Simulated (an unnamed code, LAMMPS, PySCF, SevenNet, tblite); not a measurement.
Rock-salt LiF, bulk modulus

Reference value: 76.3 GPa (measured, 0 K value with the zero-point phonon effect removed; as tabulated in Mejia-Rodriguez and Trickey (2018), arXiv:1807.09216).

Question: What do ionic model joung2008, GFN1-xTB, SevenNet-l3i5, LDA, PBE, Hartree–Fock, MP2 give, and how far is each from the reference?

Answer: 
```tsv
level (code)	value (GPa)	cell (Å³/atom)	error (%)
ionic model joung2008 (rigid ions, set for SPC/E water, LAMMPS)	126	9.84	+65
GFN1-xTB (tblite)	43.9	8.91	-42
SevenNet-l3i5	59.3	8.52	-22
LDA (unnamed code)	86.8	7.47	+13.8
PBE (unnamed code)	67.1	8.41	-12.1
Hartree–Fock (unnamed code)	77.7	7.97	+1.8
MP2 (PySCF)	67.7 ± 3	8.20	-11.3
```

Leaving aside ionic model joung2008 (set for ions in water; its +65 % is the largest miss in the table): Of the ranked levels Hartree–Fock (+1.8 %) comes nearest. Among them GFN1-xTB (-42 %) misses by most. Of the ranked levels only Hartree–Fock lands within 5 %.

A ± on a computed value is a rough bar: the spread of its extrapolation, a floor set from checks against published values, or a statistical error. MP2: the Li 1s shell, the only occupied one of Li⁺, is left out of the correlation, and the bar doesn't cover what this shifts, so the miss isn't that of MP2 alone. GFN1-xTB: the method was fitted mainly to molecules. GFN1-xTB: the run uses a supercell at the zone centre in place of a k mesh. Each level is taken at its own relaxed cell. Cutoffs and k meshes differ between the levels. The unnamed code's density-functional and Hartree–Fock values are scalar-relativistic unless marked +SOC, with PAW data made under PBE.

Empirical potentials (ionic model joung2008) are fitted to chosen data: where that held the value shown, agreement is built in, and what lay outside the fit can be far off. Machine-learned potentials (SevenNet-l3i5) are trained on DFT data: a solid inside that data is no test of them.

Differences are worked out from the printed values.

The unnamed code is a program for electronic structure.
